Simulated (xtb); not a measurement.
xtb input (GFN2-xTB):

```bash
xtb mol.xyz --gfn 2 --ohess tight --chrg -1 --uhf 0
```
mol.xyz:
```
4

O     -0.95026500    -0.13246490    -0.03348555
C      0.11404558     0.75907526     0.01016359
O      1.31521965     0.39339072     0.00938571
H     -0.54800350    -1.06071953     0.03471017
```

Output:

```
           -------------------------------------------------
          |                Calculation Setup                |
           -------------------------------------------------

           -------------------------------------------------
          |                 G F N 2 - x T B                 |
           -------------------------------------------------

        Reference                      10.1021/acs.jctc.8b01176
      * Hamiltonian:
        H0-scaling (s, p, d)           1.850000    2.230000    2.230000
        zeta-weighting                 0.500000
      * Dispersion:
        s8                             2.700000
        a1                             0.520000
        a2                             5.000000
        s9                             5.000000
      * Repulsion:
        kExp                           1.500000    1.000000
        rExp                           1.000000
      * Coulomb:
        alpha                          2.000000
        third order                    shell-resolved
        anisotropic                    true
        a3                             3.000000
        a5                             4.000000
        cn-shift                       1.200000
        cn-exp                         4.000000
        max-rad                        5.000000

          ...................................................
          :                      SETUP                      :
          :.................................................:
          :  # basis functions                  13          :
          :  # atomic orbitals                  13          :
          :  # shells                            7          :
          :  # electrons                        18          :
          :  max. iterations                   250          :
          :  Hamiltonian                  GFN2-xTB          :
          :  restarted?                      false          :
          :  GBSA solvation                  false          :
          :  PC potential                    false          :
          :  electronic temp.          300.0000000     K    :
          :  accuracy                    1.0000000          :
          :  -> integral cutoff          0.2500000E+02      :
          :  -> integral neglect         0.1000000E-07      :
          :  -> SCF convergence          0.1000000E-05 Eh   :
          :  -> wf. convergence          0.1000000E-03 e    :
          :  Broyden damping             0.4000000          :
          :  net charge                         -1          :
          :  unpaired electrons                  0          :
          ...................................................

 iter      E             dE          RMSdq      gap      omega  full diag
   1    -10.9154591 -0.109155E+02  0.783E+00    2.91       0.0  T
   2    -10.9273333 -0.118742E-01  0.413E+00    2.83       1.0  T
   3    -10.9277515 -0.418178E-03  0.130E+00    2.88       1.0  T
   4    -10.9280877 -0.336227E-03  0.286E-01    2.88       1.0  T
   5    -10.9281631 -0.754166E-04  0.134E-01    2.89       1.0  T
   6    -10.9281876 -0.244628E-04  0.322E-02    2.89       1.6  T
[...]
molecular dipole:
                 x           y           z       tot (Debye)
 q only:       -0.613      -0.643      -0.007
   full:       -0.463      -1.278       0.010       3.455
molecular quadrupole (traceless):
                xx          xy          yy          xz          yz          zz
 q only:       -5.150      -1.226       2.868      -0.127      -0.047       2.283
  q+dip:       -5.554      -1.040       1.964      -0.162      -0.003       3.590
   full:       -5.799      -0.744       1.632      -0.185       0.023       4.167

           -------------------------------------------------
          |                Geometry Summary                 |
           -------------------------------------------------

      molecular mass/u    :       45.0174865
   center of mass at/Å    :        0.1338398       0.2573093       0.0021011
  moments of inertia/u·Å² :        0.6552413E+01   0.4193508E+02   0.4848749E+02
rotational constants/cm⁻¹ :        0.2572736E+01   0.4019936E+00   0.3476697E+00

 * 1 selected distances

     #   Z          #   Z                                           value/Å
     1   8 O        4   1 H                                       0.9719494 (max)

 * 1 distinct bonds (by element types)

   Z      Z             #   av. dist./Å        max./Å        min./Å
   1 H    8 O           1     0.9719494     0.9719494     0.9719494

           -------------------------------------------------
          |               Frequency Printout                |
           -------------------------------------------------
 projected vibrational frequencies (cm⁻¹)
eigval :       -0.00    -0.00    -0.00     0.00     0.00     0.00
eigval :      511.08   632.37   650.70  1041.73  1571.34  3356.04
 reduced masses (amu)
   1: 12.07   2: 15.21   3: 13.62   4: 14.45   5: 14.80   6: 15.06   7: 13.33   8:  3.98
   9: 11.56  10:  5.92  11: 13.18  12:  1.87
 IR intensities (km·mol⁻¹)
   1:  7.75   2:  4.65   3: 32.80   4: 17.65   5: 16.06   6: 11.57   7: 67.74   8:125.48
   9:369.40  10: 14.98  11:221.92  12: 83.80
 Raman intensities (Ä⁴*amu⁻¹)
   1:  0.00   2:  0.00   3:  0.00   4:  0.00   5:  0.00   6:  0.00   7:  0.00   8:  0.00
   9:  0.00  10:  0.00  11:  0.00  12:  0.00
 output can be read by thermo (or use thermo option).
 writing <g98.out> molden fake output.
 recommended (thermochemical) frequency scaling factor: 1.0
           -------------------------------------------------
          |             Thermodynamic Functions             |
           -------------------------------------------------

cs  symmetry found (for desy threshold:  0.10E+00) used in thermo

          ...................................................
          :                      SETUP                      :
          :.................................................:
          :  # frequencies                           6      :
          :  # imaginary freq.                       0      :
          :  linear?                             false      :
          :  only rotor calc.                    false      :
          :  symmetry                               cs      :
          :  rotational number                       1      :
          :  scaling factor                  1.0000000      :
          :  rotor cutoff                   50.0000000 cm⁻¹ :
          :  imag. cutoff                  -20.0000000 cm⁻¹ :
          :.................................................:

    mode    ω/cm⁻¹     T·S(HO)/kcal·mol⁻¹    T·S(FR)/kcal·mol⁻¹   T·S(vib)
   ------------------------------------------------------------------------
   ------------------------------------------------------------------------

   temp. (K)  partition function   enthalpy   heat capacity  entropy
                                   cal/mol     cal/K/mol   cal/K/mol   J/K/mol
 298.15  VIB   1.21                  331.422      3.508      1.486
         ROT  0.882E+04              888.752      2.981     21.034
Note: The following floating-point exceptions are signalling: IEEE_DENORMAL
normal termination of xtb
         INT  0.106E+05             1220.174      6.489     22.520
         TR   0.292E+27             1481.254      4.968     37.322
         TOT                        2701.4280    11.4570    59.8425   250.3809

       T/K    H(0)-H(T)+PV         H(T)/Eh          T*S/Eh         G(T)/Eh
   ------------------------------------------------------------------------
    298.15    0.430500E-02    0.219910E-01    0.284331E-01   -0.644212E-02
   ------------------------------------------------------------------------

         :::::::::::::::::::::::::::::::::::::::::::::::::::::
         ::                  THERMODYNAMIC                  ::
         :::::::::::::::::::::::::::::::::::::::::::::::::::::
         :: total free energy         -10.903108552745 Eh   ::
         ::.................................................::
         :: total energy              -10.896666433937 Eh   ::
         :: zero point energy           0.017685965931 Eh   ::
         :: G(RRHO) w/o ZPVE           -0.024128084738 Eh   ::
         :: G(RRHO) contrib.           -0.006442118808 Eh   ::
         :::::::::::::::::::::::::::::::::::::::::::::::::::::

optimized geometry written to: xtbopt.xyz

           -------------------------------------------------
          | TOTAL ENERGY              -10.896666433937 Eh   |
          | TOTAL ENTHALPY            -10.874675468425 Eh   |
          | TOTAL FREE ENERGY         -10.903108552745 Eh   |
          | GRADIENT NORM               0.000070981133 Eh/α |
          | HOMO-LUMO GAP               3.328775596367 eV   |
           -------------------------------------------------

------------------------------------------------------------------------
------------------------------------------------------------------------
 total:
 SCF:
 ANC optimizer:
 analytical hessian:
```

It need not be the lowest isomer of its formula. Whether it binds its extra electron was not tested at this geometry.
